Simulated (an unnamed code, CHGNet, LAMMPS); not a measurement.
How well does each level of theory give the elastic constant C33 of corundum (α-Al2O3)?

Reference value: 501 GPa (measured, temperature not stated, no zero-point or thermal correction; as tabulated in Oses et al. (2018), arXiv:1811.08464).

```
level (code)                                  value (GPa)  cell (Å³/atom)  difference (%)
--------------------------------------------  -----------  --------------  --------------
ionic model grimes1999 (shell model, LAMMPS)          576            8.51           +15.0
ionic model lewis1985c (shell model, LAMMPS)          489            8.50            -2.4
ionic model pedone2006 (rigid ions, LAMMPS)           502            8.34            +0.2
CHGNet-r²SCAN                                         387            8.47             -23
LDA (unnamed code)                                          492            8.32            -1.8
PBE (unnamed code)                                          452            8.76            -9.8
```

Leaving aside ionic model grimes1999 (such potentials are often fitted to it), ionic model lewis1985c (such potentials are often fitted to it), ionic model pedone2006 (such potentials are often fitted to it): The reference's temperature isn't stated, so close values are not ranked against it.

The measured value isn't corrected to a static lattice, so vibrations enter the comparison. A static lattice is as a rule stiffer than a warm one, by over a tenth in soft solids.  Each level is taken at its own relaxed cell. The unnamed code's density-functional and Hartree–Fock values are scalar-relativistic unless marked +SOC, with PAW data made under PBE.

Empirical potentials (ionic model grimes1999, ionic model lewis1985c, ionic model pedone2006) are fitted to chosen data: where that held the value shown, agreement is built in, and what lay outside the fit can be far off. Machine-learned potentials (CHGNet-r²SCAN) are trained on DFT data: a solid inside that data is no test of them.

Differences are worked out from the printed values.

The unnamed code is a quantum-chemistry and plane-wave program.
